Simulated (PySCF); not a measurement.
# OH (SMILES [OH]) at UM06-L/aug-cc-pVTZ

Aim: the vertical electron affinity of OH at UM06-L/aug-cc-pVTZ, from 2 runs. The job is set up through a Python script.

Program for the calculation: PySCF 2.14.0.

2 further runs of the same task are left out: 2 set aside as unsound or not needed. Runs told in other sessions of the task aren't counted.

### 1 Starting point

OH: 2 atoms, total charge 0, spin state doublet. As SMILES, `[OH]`. The coordinates come from a GFN2-xTB relaxation.

Bond lengths: O1–H2 0.963 Å.

### 2 The energy at UM06-L/aug-cc-pVTZ

Contents of run.py:

```python
# [OH]
from pyscf import gto, dft

mol = gto.Mole()
mol.atom = '''
O      0.778133    -0.249123     0.401435
H     -0.778133     0.249123    -0.401435
'''
mol.unit = 'bohr'
mol.basis = 'aug-cc-pvtz'
mol.max_memory = 1860
mol.spin = 1
mol.verbose = 3
mol.build()

calc0 = dft.UKS(mol, xc='m06-l')
calc0.conv_tol = 1e-10
calc0.grids.level = 5
calc0.kernel()
if not calc0.converged:
    calc0 = calc0.newton().run(calc0.mo_coeff, calc0.mo_occ)

energy = calc0.e_tot
print(f'total energy: {energy:.8f} hartree')
```

On the command line:

```
$ OMP_NUM_THREADS=1 python run.py
```

Output:

```text
WARN: HOMO -0.376339133176655 >= LUMO -0.376339133176654

converged SCF energy = -75.7501142408132  <S^2> = 0.75478678  2S+1 = 2.0047811
total energy: -75.75011424 hartree
```

Run time: 21 s. Hardware: 1 thread of Arm Neoverse V1, shared host; peak memory 0.36 GiB.

### 3 The singlet anion at the same level

Contents of calc.py:

```python
from pyscf import gto, dft

molecule = gto.M(
    atom='''
O      0.778133    -0.249123     0.401435
H     -0.778133     0.249123    -0.401435
''',
    spin=0,
    charge=-1,
    max_memory=1860,
    verbose=4,
    unit='bohr',
    basis='aug-cc-pvtz',
)

calc0 = dft.RKS(molecule)
calc0.xc = 'm06-l'
calc0.conv_tol = 1e-10
calc0.grids.level = 5
calc0.kernel()
if not calc0.converged:
    calc0 = calc0.newton().run(calc0.mo_coeff, calc0.mo_occ)

e_tot = calc0.e_tot
print(f'total energy: {e_tot:.8f} hartree')
```

On the command line:

```
$ OMP_NUM_THREADS=1 python calc.py
```

Output:

```text
PySCF version 2.14.0

[INPUT] num. atoms = 2
[INPUT] num. electrons = 10
[INPUT] charge = -1
[INPUT] spin (= nelec alpha-beta = 2S) = 0
[INPUT] symmetry False subgroup None
[INPUT] Mole.unit = bohr
[INPUT] Symbol           X                Y                Z      unit          X                Y                Z       unit  Magmom
[INPUT]  1 O      0.411770250665  -0.131830214316   0.212430253666 AA    0.778133000000  -0.249123000000   0.401435000000 Bohr   0.0
[INPUT]  2 H     -0.411770250665   0.131830214316  -0.212430253666 AA   -0.778133000000   0.249123000000  -0.401435000000 Bohr   0.0

nuclear repulsion = 4.39400410948526
number of shells = 22
number of NR pGTOs = 83
number of NR cGTOs = 69
basis = aug-cc-pvtz
ecp = {}

******** <class 'pyscf.dft.rks.RKS'> ********
method = RKS
initial guess = minao
damping factor = 0
level_shift factor = 0
DIIS = <class 'pyscf.scf.diis.CDIIS'>
diis_start_cycle = 1
diis_space = 8
diis_damp = 0
SCF conv_tol = 1e-10
SCF conv_tol_grad = None
SCF max_cycles = 50
direct_scf = True
direct_scf_tol = 1e-13
XC library pyscf.dft.libxc version 7.0.0
    S. Lehtola, C. Steigemann, M. J.T. Oliveira, and M. A.L. Marques.,  SoftwareX 7, 1–5 (2018)
XC functionals = m06-l
    Y. Zhao and D. G. Truhlar.,  Theor. Chem. Acc. 120, 215 (2008)
radial grids:
    Treutler-Ahlrichs [JCP 102, 346 (1995); DOI:10.1063/1.469408] (M4) radial grids

becke partition: Becke, JCP 88, 2547 (1988); DOI:10.1063/1.454033
pruning grids: <function nwchem_prune>
grids dens level: 5
symmetrized grids: False
atomic radii adjust function: <function treutler_atomic_radii_adjust>
small_rho_cutoff = 0
Set gradient conv threshold to 1e-05
Initial guess from minao.
tot grids = 66520
init E= -75.6679661975885
  HOMO = -0.376339133176655  LUMO = -0.012595973409482  gap/eV = 9.89796
cycle= 1 E= -75.5471743754183  delta_E= 0.121  |g|= 1.08  |ddm|= 0.736

WARN: HOMO 0.281460198959764 == LUMO 0.281460209928552

cycle= 2 E= -71.0610358139276  delta_E= 4.49  |g|= 3.07  |ddm|= 46.1
  HOMO = -0.0582160373312506  LUMO = 0.122580279170148  gap/eV = 4.91972
cycle= 3 E= -75.7612870056952  delta_E= -4.7  |g|= 0.387  |ddm|= 46.1
  HOMO = 0.0922147439991536  LUMO = 0.145315179145523  gap/eV = 1.44494
cycle= 4 E= -75.804420082607  delta_E= -0.0431  |g|= 0.0736  |ddm|= 0.847
  HOMO = 0.0913713099023046  LUMO = 0.152444910441561  gap/eV = 1.66190
cycle= 5 E= -75.805873523579  delta_E= -0.00145  |g|= 0.0313  |ddm|= 0.309
  HOMO = 0.0883528962120029  LUMO = 0.153722317912743  gap/eV = 1.77879
cycle= 6 E= -75.8061358046132  delta_E= -0.000262  |g|= 0.0125  |ddm|= 0.127
  HOMO = 0.084267482381186  LUMO = 0.15249760786485  gap/eV = 1.85664
cycle= 7 E= -75.8061703145732  delta_E= -3.45e-05  |g|= 0.00511  |ddm|= 0.0516
  HOMO = 0.0832534418929506  LUMO = 0.152328588209267  gap/eV = 1.87963
cycle= 8 E= -75.8061751229379  delta_E= -4.81e-06  |g|= 0.00142  |ddm|= 0.0114
  HOMO = 0.0831024456995646  LUMO = 0.152299368989803  gap/eV = 1.88294
cycle= 9 E= -75.8061756930798  delta_E= -5.7e-07  |g|= 0.000152  |ddm|= 0.0055
  HOMO = 0.0831643541094237  LUMO = 0.152306372137719  gap/eV = 1.88145
cycle= 10 E= -75.8061757040676  delta_E= -1.1e-08  |g|= 6.17e-05  |ddm|= 0.000859
  HOMO = 0.083183116002156  LUMO = 0.152307547653606  gap/eV = 1.88097
cycle= 11 E= -75.8061757052539  delta_E= -1.19e-09  |g|= 1.29e-05  |ddm|= 0.000215
  HOMO = 0.0831873053998675  LUMO = 0.15230735562591  gap/eV = 1.88085
cycle= 12 E= -75.8061757052928  delta_E= -3.89e-11  |g|= 8.7e-07  |ddm|= 4.36e-05
  HOMO = 0.0831869618149833  LUMO = 0.152307382915835  gap/eV = 1.88086
Extra cycle  E= -75.8061757052921  delta_E= 6.54e-13  |g|= 1.31e-06  |ddm|= 3.11e-06
converged SCF energy = -75.8061757052921
total energy: -75.80617571 hartree
```

Run time: 6.9 s. Hardware: 1 thread of Arm Neoverse V1, shared host; peak memory 0.34 GiB.

### 4 Outcome

At UM06-L/aug-cc-pVTZ:

```
                                                            quantity         value
                                            doublet OH: total energy  -75.75011 Eh
                                           doublet OH: dipole moment        1.61 D
                      doublet OH: HOMO energy (highest over α and β)      -7.56 eV
                       doublet OH: LUMO energy (lowest over α and β)      -5.27 eV
                                                    doublet OH: ⟨S²⟩         0.755
                                         singlet anion: total energy  -75.80618 Eh
                                          singlet anion: HOMO energy       2.26 eV
                                          singlet anion: LUMO energy       4.14 eV
singlet anion: HOMO–LUMO gap (to an unbound level, set by the basis)       1.88 eV
                   vertical electron affinity (to the singlet anion)      1.526 eV
```

**Reading.** At fixed nuclei the extra electron is bound by 1.53 eV (147 kJ/mol). The HOMO (singlet anion) lies at positive energy, 2.26 eV, from the functional's self-interaction, a short basis or an electron that isn't bound; only total energies against the neutral tell.
